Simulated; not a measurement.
In plane-wave PAW HSE06, CdSe in the zinc blende structure (F-43m) relaxes to a = 6.144 Å. Se has 4 nearest neighbours from 2.66 Å (tetrahedral); Cd has 4 nearest neighbours from 2.66 Å (tetrahedral).

The Kohn–Sham gap is 1.47 eV (direct). The valence maximum lies at Γ and the conduction minimum at Γ.

An equation-of-state fit gives a bulk modulus of 50.4 GPa. Bader charges are Se -0.82, Cd +0.82 e.

Measured, for comparison: gap (eV) 1.77 [0 K or low temperature; as given in arXiv:1206.3780] against 1.47 (no spin–orbit coupling); a (Å) 6.077 [room temperature; as given in arXiv:1206.3780] against 6.144. The calculation is for a static lattice.

Symmetry was held in the HSE06 relaxation. The hybrid was solved on a coarse mesh, the path and, where they were found, the r²SCAN edge points; its band edges are the extreme levels among these. Scalar-relativistic: spin–orbit coupling is off unless named, which matters more the heavier the elements.

Potentials: the later of the program's two PAW sets.
